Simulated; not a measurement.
# CHAlS (singlet): wave-function methods side by side at distance Al2–S3 = 2.016 Å, cc-pVDZ, part 2 of 2

Gaussian basis; cc-pVDZ, core rule «outside noble gas», up to 11 orbitals frozen.

## (11) CASSCF and MRCISD+Q, 8 electrons in 8 orbitals

Contents of in.yaml:

```yaml
crystal:
  periodic: [false, false, false]
  atoms:
    - {symbol: C, position_ang: [0.000002, -0.349884, 1.313129]}
    - {symbol: Al, position_ang: [0.000046, -0.060167, -0.613775]}
    - {symbol: S, position_ang: [0.000007, -0.156036, -2.627785]}
    - {symbol: H, position_ang: [-0.000055, 0.566088, 1.928432]}
basis:
  gaussian: {orbitals: cc-pVDZ}
correlation: {method: fic_mrcisd_q, electrons: outside_noble_gas, active_space: {window: {electrons: 8, orbitals: 8}}}
```

Command:

```console
$ dft run in.yaml --threads 1 --pin off --events-out ev --progress --plain --max-ram 2393MiB
```

Log:

```text
Functional definition: HF
  name "HF"
  cite "Fock, Z. Phys. 61, 126 (1930) doi:10.1007/BF01340294"
  parent pbe
  exchange = exact_x
  correlation = 0
551 factors; integrals over basis functions are off by at most 6.3e-4 eV
mean field evaluation 1: about -18440.8652 eV, gradient 2.3e1 eV
mean field evaluation 2: about -18440.8949 eV, gradient 2.3e1 eV
mean field evaluation 4: about -18443.3239 eV, gradient 2.5e0 eV
mean field evaluation 8: about -18443.3890 eV, gradient 2.0e-1 eV
mean field -18443.38956441 eV, -677.7820651138 hartree, gradient 2.7e-6 eV, S^2 0.000000; 0 other end points of the search recorded, 0 dependent functions left out; unrestricted orbitals would lower it
reference -18443.38956441 eV, -677.7820651138 hartree; 18, 18 occupied and 37, 37 virtual orbitals, 551 factors
state -18445.50840506 eV, -677.8599310713 hartree
contracted CI cycle   1: correlation 0.00000000 eV, 0.0000000000 hartree, residual 1.99e1 eV
contracted CI cycle   2: correlation -5.87117702 eV, -0.2157617757 hartree, residual 3.66e0 eV
contracted CI cycle   3: correlation -6.10872346 eV, -0.2244914464 hartree, residual 1.20e0 eV
contracted CI cycle   4: correlation -6.13803709 eV, -0.2255687024 hartree, residual 5.05e-1 eV
contracted CI cycle   5: correlation -6.14365249 eV, -0.2257750648 hartree, residual 2.56e-1 eV
contracted CI cycle   6: correlation -6.14514257 eV, -0.2258298240 hartree, residual 1.35e-1 eV
contracted CI cycle   7: correlation -6.14553358 eV, -0.2258441936 hartree, residual 7.00e-2 eV
contracted CI cycle   8: correlation -6.14563301 eV, -0.2258478476 hartree, residual 3.52e-2 eV
contracted CI cycle   9: correlation -6.14565691 eV, -0.2258487256 hartree, residual 1.63e-2 eV
contracted CI cycle  10: correlation -6.14566209 eV, -0.2258489163 hartree, residual 7.40e-3 eV
contracted CI cycle  11: correlation -6.14566311 eV, -0.2258489536 hartree, residual 3.46e-3 eV
contracted CI cycle  12: correlation -6.14566332 eV, -0.2258489615 hartree, residual 1.61e-3 eV
state -18445.50840506 eV, -677.8599310713 hartree; corrected -18452.34499790 eV, -678.1111712241 hartree
state -18445.41590395 eV, -677.8565317181 hartree
contracted CI cycle   1: correlation 0.00000000 eV, 0.0000000000 hartree, residual 1.96e1 eV
contracted CI cycle   2: correlation -5.87564867 eV, -0.2159261060 hartree, residual 3.82e0 eV
contracted CI cycle   3: correlation -6.13250267 eV, -0.2253653163 hartree, residual 1.18e0 eV
contracted CI cycle   4: correlation -6.16277347 eV, -0.2264777479 hartree, residual 4.95e-1 eV
contracted CI cycle   5: correlation -6.16887941 eV, -0.2267021371 hartree, residual 2.64e-1 eV
contracted CI cycle   6: correlation -6.17055350 eV, -0.2267636584 hartree, residual 1.34e-1 eV
contracted CI cycle   7: correlation -6.17095815 eV, -0.2267785293 hartree, residual 6.63e-2 eV
contracted CI cycle   8: correlation -6.17105011 eV, -0.2267819088 hartree, residual 3.26e-2 eV
contracted CI cycle   9: correlation -6.17107247 eV, -0.2267827304 hartree, residual 1.49e-2 eV
contracted CI cycle  10: correlation -6.17107760 eV, -0.2267829189 hartree, residual 7.25e-3 eV
contracted CI cycle  11: correlation -6.17107875 eV, -0.2267829610 hartree, residual 3.76e-3 eV
contracted CI cycle  12: correlation -6.17107901 eV, -0.2267829709 hartree, residual 1.81e-3 eV
state -18445.41590395 eV, -677.8565317181 hartree; corrected -18452.34270913 eV, -678.1110871135 hartree
state -18445.50840506 eV, -677.8599310713 hartree; corrected -18452.34499790 eV, -678.1111712241 hartree
the orbitals are reached from a further start. From the first start the search ends at -18445.41582532 eV, -677.8565288286 hartree
Total energy: -18452.34499790 eV, -678.1111712241 hartree
```

It took 19 s on 1 thread of Arm Neoverse V1, shared host; peak memory 0.31 GiB.

From the report: 4,900 determinants; active occupations 1.97, 1.97, 1.96, 1.93, 0.07, 0.04, 0.03, 0.03.

## (12) CASSCF and NEVPT2, 8 electrons in 8 orbitals

in.yaml: that of step 11 with these lines changed.

```diff
@@ -9,2 +9,2 @@
   gaussian: {orbitals: cc-pVDZ}
-correlation: {method: fic_mrcisd_q, electrons: outside_noble_gas, active_space: {window: {electrons: 8, orbitals: 8}}}
+correlation: {method: sc_nevpt2, electrons: outside_noble_gas, active_space: {window: {electrons: 8, orbitals: 8}}}
```

Launched as before.

Log (excerpt; [...] marks lines left out):

```text
Functional definition: HF
  name "HF"
  cite "Fock, Z. Phys. 61, 126 (1930) doi:10.1007/BF01340294"
  parent pbe
[...]
551 factors; integrals over basis functions are off by at most 6.3e-4 eV
[...]
mean field -18443.38956441 eV, -677.7820651138 hartree, gradient 2.7e-6 eV, S^2 0.000000; 0 other end points of the search recorded, 0 dependent functions left out; unrestricted orbitals would lower it
reference -18443.38956441 eV, -677.7820651138 hartree; 18, 18 occupied and 37, 37 virtual orbitals, 551 factors
state -18445.50840506 eV, -677.8599310713 hartree
state -18445.50840506 eV, -677.8599310713 hartree; corrected -18450.94701729 eV, -678.0597963844 hartree
state -18445.41590395 eV, -677.8565317181 hartree
state -18445.41590395 eV, -677.8565317181 hartree; corrected -18450.86344115 eV, -678.0567250179 hartree
state -18445.50840506 eV, -677.8599310713 hartree; corrected -18450.94701729 eV, -678.0597963844 hartree
the orbitals are reached from a further start. From the first start the search ends at -18445.41582532 eV, -677.8565288286 hartree
Total energy: -18450.94701729 eV, -678.0597963844 hartree
```

Run time: 13 s. Hardware: 1 thread of Arm Neoverse V1, shared host.

From the report: 4,900 determinants; active occupations 1.97, 1.97, 1.96, 1.93, 0.07, 0.04, 0.03, 0.03.

## (13) Misses and costs

No level here is safe as a reference; RCCSDT(Q) serves as a yardstick only. Rows without a time come out of other runs: HF, MP2 and CCSD of CCSD(T), CCSDT of CCSDT(Q), CASSCF and MRCISD of the multireference runs.

| method | energy from the lowest RHF (meV) | from RCCSDT(Q) (meV) | time |
| --- | --- | --- | --- |
| RHF | 0.0 | +9219.0 |  |
| UHF | -879.4 | +8339.6 |  |
| RMP2 | -7598.7 | +1620.3 |  |
| UMP2 | -8059.0 | +1160.0 |  |
| CISD | -7649.1 | +1569.9 | 2.3 s |
| RCCSD | -8679.9 | +539.1 |  |
| UCCSD | -9119.3 | +99.7 |  |
| RCCSD(T) | -9069.2 | +149.8 | 2.1 s |
| UCCSD(T) | -9518.9 | -299.9 | 23 s |
| BCCD(T) | -9066.5 | +152.5 | 1.9 s |
| RCCSDT | -9150.7 | +68.3 |  |
| UCCSDT | -9793.5 | -574.5 |  |
| RCCSDT(Q) | -9219.0 | 0 | 55 s |
| UCCSDT(Q) | -9908.1 | -689.1 | 5.5 min |
| CASSCF pair | -519.8 | +8699.2 |  |
| NEVPT2 pair | -7631.9 | +1587.1 | 3 s |
| MRCISD pair | -7827.3 | +1391.7 |  |
| MRCISD+Q pair | -8850.5 | +368.5 | 3.8 s |
| CASSCF frontier | -2118.8 | +7100.2 |  |
| NEVPT2 frontier | -7557.5 | +1661.5 | 13 s |
| MRCISD frontier | -8264.5 | +954.5 |  |
| MRCISD+Q frontier | -8955.4 | +263.6 | 19 s |

Among the levels timed on like hardware and quicker than the yardstick, those that no quicker one beats, quickest first: BCCD(T) (1.9 s, +152.5 meV); RCCSD(T) (2.1 s, +149.8 meV).

The program flags UCCSD(T), UCCSDT(Q) as in doubt (see the logs), so those rows may rest on another solution; read them beside their warnings.

## (14) Summary of results

What follows sums up all 2 parts.

| quantity | value |
| --- | --- |
| RCCSDT(Q) below the RHF energy | -9.2190 eV |
| RMP2 from RCCSDT(Q) | +1620.3 meV |
| UMP2 from RCCSDT(Q) | +1160.0 meV |
| RCCSD from RCCSDT(Q) | +539.1 meV |
| RCCSD(T) from RCCSDT(Q) | +149.8 meV |
| UCCSD(T) from RCCSDT(Q) | -299.9 meV |
| UCCSDT(Q) from RCCSDT(Q) | -689.1 meV |
| NEVPT2 pair from RCCSDT(Q) | +1587.1 meV |
| MRCISD+Q pair from RCCSDT(Q) | +368.5 meV |
| NEVPT2 frontier from RCCSDT(Q) | +1661.5 meV |
| T1 diagnostic | 0.038 |

In words: RCCSD(T) lands +149.8 meV from the yardstick (1.6 % of the correlation energy). CCSD(T) misses by +149.8 meV on the restricted determinant and by -299.9 meV on the unrestricted one; the two need not hold the same state or core. Warnings: restricted reference is unstable; spin contamination; large T1 diagnostic.
